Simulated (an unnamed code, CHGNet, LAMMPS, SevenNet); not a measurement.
How well does each level of theory give the elastic constant C11 of bcc Li?

Reference value: 14.7 GPa (measured, temperature not stated, not corrected to a static lattice, sources range from 13.4 to 14.7; as tabulated in arXiv:1601.06701).

| level (code) | value (GPa) | cell (Å³/atom) |
|---|---|---|
| MEAM library.meam-Li (LAMMPS) | 13.4 | 21.60 |
| CHGNet-r²SCAN (CHGNet) | ? | 19.88 |
| SevenNet-0 (SevenNet) | ? | 20.14 |
| LDA (unnamed code) | 16.4 | 19.01 |
| PBE (unnamed code) | 15.5 | 20.26 |
| PBEsol (unnamed code) | 15.3 | 20.24 |
| r²SCAN (unnamed code) | 14.7 | 21.01 |

What belongs in the gaps?


- CHGNet-r²SCAN (CHGNet), value (GPa): 8.4
- SevenNet-0 (SevenNet), value (GPa): 20.5

Differences against the reference: MEAM library.meam-Li -8.8 %, CHGNet-r²SCAN -43 %, SevenNet-0 +39 %, LDA +11.6 %, PBE +5.4 %, PBEsol +4.1 %, r²SCAN 0.0 %.

Leaving aside MEAM library.meam-Li, which can be fitted to such values or carry a doubt: The reference's temperature isn't stated, so close values are not ranked against it. Off by more than 25 % (a bound picked here): CHGNet-r²SCAN (-43 %), SevenNet-0 (+39 %).

The measured value isn't corrected to a static lattice, so vibrations enter the comparison. A static lattice is as a rule stiffer than a warm one, by over a tenth in soft solids.  Each level is taken at its own relaxed cell. Cutoffs differ between the levels. The unnamed code's density-functional and Hartree–Fock values are scalar-relativistic unless marked +SOC, with PAW data made under PBE.

Empirical potentials (MEAM library.meam-Li) are fitted to chosen data, which need not cover the solid at hand: agreement can be built in, and what lay outside the fit can be far off. Machine-learned potentials (CHGNet-r²SCAN, SevenNet-0) are trained on DFT data, which may include these solids.

Differences are worked out from the printed values.

The unnamed code is a program for electronic structure.
